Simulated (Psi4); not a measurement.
# NClO (nitrosyl chloride) at B3LYP/cc-pVTZ

Aim: the vertical ionisation energy of NClO (nitrosyl chloride) at B3LYP/cc-pVTZ, from 2 runs. 

The results are computed with Psi4 1.11.

21 further runs of the same task are left out: 21 that didn't finish.

**Measured values to compare with.**

From NIST CCCBDB, for the gas: dipole moment 1.9 D.

The runs below are set against these values where they give the same quantity.

## (1) Starting point

NClO has 3 atoms, charge 0, and is taken as a singlet. SMILES: `O=NCl`. Geometry: relaxed at PBE0-D4/def2-TZVP.

Bond lengths: O1–N2 1.127 Å, N2–Cl3 1.944 Å. Angles: O1–N2–Cl3 113.9°.

## (2) Energy and gradient at B3LYP/cc-pVTZ

calc.inp reads:

```
memory 2200 MB

molecule molecule1 {
  0 1
  O      1.88987730    -0.63935104     0.97109246
  N      0.09836024    -1.13298530    -0.06772778
  Cl    -1.98823755     1.77237413    -0.90336468
  units bohr
  symmetry c1
}

set {
  basis                cc-pVTZ
  puream               true
  e_convergence        1e-09
  d_convergence        1e-08
  scf_type             pk
  dft_radial_points    99
  dft_spherical_points 590
}

e, wfn = gradient('b3lyp', return_wfn=True)
oeprop(wfn, 'MULLIKEN_CHARGES', 'MAYER_INDICES', 'WIBERG_LOWDIN_INDICES', title='B3LYP')
```

On the command line:

```sh
$ psi4 -i calc.inp -o calc.out -n 1
```

calc.out:

```text
[...]
  Running in c1 symmetry.
[...]
  Nuclear repulsion =   86.249462504847045
[...]
  Multiplicity = 1
[...]
  Nalpha       = 16
  Nbeta        = 16
[...]
    Number of basis functions: 94
[...]
   @RKS iter   1:  -590.12975421310750   -2.82443e-01   3.88014e-03 ADIIS/DIIS
[...]
   @RKS iter  12:  -590.17593731995203   -1.02318e-12   1.77318e-09 DIIS
[...]
    Orbital Energies [Eh]
    ---------------------
    Doubly Occupied:
       1A   -101.555268     2A    -19.303812     3A    -14.549242
       4A     -9.460742     5A     -7.222584     6A     -7.216315
       7A     -7.214457     8A     -1.316971     9A     -0.836646
      10A     -0.707233    11A     -0.574558    12A     -0.571237
      13A     -0.547601    14A     -0.327541    15A     -0.320412
      16A     -0.306326
[...]
  @RKS Final Energy:  -590.17593731995203
   => Energetics <=
    Nuclear Repulsion Energy =             86.2494625048470454
    One-Electron Energy =                -983.7066983765689656
    Two-Electron Energy =                 342.4408548964251509
    DFT Exchange-Correlation Energy =     -35.1595563446553498
    Empirical Dispersion Energy =           0.0000000000000000
    VV10 Nonlocal Energy =                  0.0000000000000000
    Total Energy =                       -590.1759373199520269
[...]
 Multipole Moments:
 ------------------------------------------------------------------------------------
     Multipole            Electronic (a.u.)      Nuclear  (a.u.)        Total (a.u.)
 ------------------------------------------------------------------------------------
 L = 1.  Multiply by 2.5417464519 to convert [e a0] to [Debye]
 Dipole X            :         -0.2259105            0.7519124            0.5260019
 Dipole Y            :          0.1593100           -0.5940577           -0.4347477
 Dipole Z            :          0.0000000           -0.0000000            0.0000000
 Magnitude           :                                                    0.6824101
[...]
  -Total Gradient:
     Atom            X                  Y                   Z
    ------   -----------------  -----------------  -----------------
       1       -0.013877678437    -0.002132122671    -0.000000000000
       2        0.007093767101     0.009895293977    -0.000000000000
       3        0.006780460323    -0.007760958057     0.000000000000
[...]
  Mulliken Charges: (a.u.)
   Center  Symbol    Alpha    Beta     Spin     Total
       1     O     3.97084  3.97084  0.00000  0.05833
       2     N     3.44129  3.44129  0.00000  0.11743
       3    CL     8.58788  8.58788  0.00000 -0.17575
   Total alpha = 16.00000, Total beta = 16.00000, Total charge = -0.00000
  Mayer Bond Indices:
[...]
```

It took 20 s on 1 thread of Intel Xeon Platinum 8488C (Sapphire Rapids), shared host; peak memory 0.96 GiB.

## (3) The doublet cation: the energy at UB3LYP/cc-pVTZ

clno.json reads:

```json
{
  "schema_name": "qcschema_input",
  "schema_version": 1,
  "molecule": {
    "schema_name": "qcschema_molecule",
    "schema_version": 2,
    "symbols": ["O", "N", "Cl"],
    "geometry": [1.8898773, -0.63935104, 0.97109246, 0.09836024, -1.1329853, -0.06772778, -1.98823755, 1.77237413, -0.90336468],
    "molecular_charge": 1,
    "molecular_multiplicity": 2,
    "fix_symmetry": "c1"
  },
  "driver": "energy",
  "model": {
    "method": "b3lyp",
    "basis": "cc-pVTZ"
  },
  "keywords": {
    "reference": "uks",
    "puream": true,
    "e_convergence": 1e-09,
    "d_convergence": 1e-08,
    "scf_type": "pk",
    "dft_radial_points": 99,
    "dft_spherical_points": 590,
    "maxiter": 100,
    "scf_properties": ["DIPOLE", "MAYER_INDICES", "QUADRUPOLE"]
  }
}
```

On the command line:

```sh
$ psi4 --qcschema clno.json -n 1 --memory 2200MB
```

stdout:

```text
[...]
  Running in c1 symmetry.
[...]
  Nuclear repulsion =   86.249462504847045
[...]
  Multiplicity = 2
[...]
  Nalpha       = 16
  Nbeta        = 15
[...]
    Number of basis functions: 94
[...]
   @UKS iter   1:  -589.72304361440399    1.24267e-01   3.03646e-03 DIIS/ADIIS
[...]
   @UKS iter  19:  -589.75973007481048   -2.27374e-12   4.23615e-09 DIIS
[...]
   @S^2 Observed:                7.693255030E-01
[...]
    Orbital Energies [Eh]
    ---------------------
    Alpha Occupied:
       1A   -101.913826     2A    -19.648323     3A    -14.885472
       4A     -9.813067     5A     -7.585873     6A     -7.564703
       7A     -7.564441     8A     -1.637087     9A     -1.170443
      10A     -1.022783    11A     -0.898148    12A     -0.876916
      13A     -0.867778    14A     -0.652365    15A     -0.634979
      16A     -0.631941
    Alpha Virtual:
      17A     -0.449243    18A     -0.400551    19A     -0.051794
      20A      0.055225    21A      0.077863    22A      0.096988
      23A      0.103340    24A      0.121379    25A      0.131790
[...]
  @UKS Final Energy:  -589.75973007481048
   => Energetics <=
    Nuclear Repulsion Energy =             86.2494625048470454
    One-Electron Energy =                -973.2670508793677300
    Two-Electron Energy =                 332.0980483581186604
    DFT Exchange-Correlation Energy =     -34.8401900584085737
    Empirical Dispersion Energy =           0.0000000000000000
    VV10 Nonlocal Energy =                  0.0000000000000000
    Total Energy =                       -589.7597300748104772
[...]
 Multipole Moments:
 ------------------------------------------------------------------------------------
     Multipole            Electronic (a.u.)      Nuclear  (a.u.)        Total (a.u.)
 ------------------------------------------------------------------------------------
 L = 1.  Multiply by 2.5417464519 to convert [e a0] to [Debye]
 Dipole X            :         -0.3655594            0.7519124            0.3863530
 Dipole Y            :          0.2453796           -0.5940577           -0.3486781
 Dipole Z            :          0.0000000           -0.0000000            0.0000000
 Magnitude           :                                                    0.5204278
 L = 2.  Multiply by 1.3450342976 to convert [e a0^2] to [Debye ang]
 Quadrupole XX       :       -116.3411756          104.6605150          -11.6806606
 Quadrupole XY       :         63.7652048          -66.7119080           -2.9467032
[...]
```

The result, in JSON:

```text
{
 "driver": "energy",
 "model": {
  "method": "b3lyp",
  "basis": "cc-pVTZ"
 },
 "success": true,
 "return_result": -589.7597300748105,
 "properties": {
  "calcinfo_nbasis": 94,
  "calcinfo_nmo": 94,
  "calcinfo_nalpha": 16,
  "calcinfo_nbeta": 15,
  "calcinfo_natom": 3,
  "nuclear_repulsion_energy": 86.24946250484705,
  "return_energy": -589.7597300748105,
  "scf_one_electron_energy": -973.2670508793677,
  "scf_two_electron_energy": 332.09804835811866,
  "scf_xc_energy": -34.840190058408574,
  "scf_dipole_moment": [0.3863530183059358, -0.3486781130221731, 6.89995615505265e-15],
  "scf_total_energy": -589.7597300748105,
  "scf_iterations": 19
 }
}
```

Wall time 17 s (1 thread of Intel Xeon Platinum 8488C (Sapphire Rapids), shared host); peak memory 0.96 GiB.

## (4) Results

Level: B3LYP/cc-pVTZ.

```
                                          quantity          value
                        singlet NClO: total energy  -590.17594 Eh
                       singlet NClO: dipole moment         1.73 D
                         singlet NClO: HOMO energy       -8.34 eV
                         singlet NClO: LUMO energy       -3.87 eV
                       singlet NClO: HOMO–LUMO gap        4.46 eV
            singlet NClO: largest force on an atom     0.722 eV/Å
                      doublet cation: total energy  -589.75973 Eh
doublet cation: HOMO energy (highest over α and β)      -16.78 eV
 doublet cation: LUMO energy (lowest over α and β)      -14.31 eV
                              doublet cation: ⟨S²⟩          0.769
vertical ionisation energy (to the doublet cation)      11.326 eV
```

What this shows: The vertical ionisation energy comes to 11.33 eV (261 kcal/mol). The largest force (singlet NClO) is 0.72 eV/Å: the shape isn't a stationary point for this species at this level. The negative HOMO energy of the first species, 8.34 eV, lies 2.99 eV below that difference. Mulliken charges (singlet NClO) run from -0.18 on Cl3 to +0.12 on N2; they depend strongly on the basis. At B3LYP/cc-pVTZ: Experiment gives 1.90 D for the dipole moment (NIST CCCBDB), so the computed value is 0.17 D (9 %) too low.
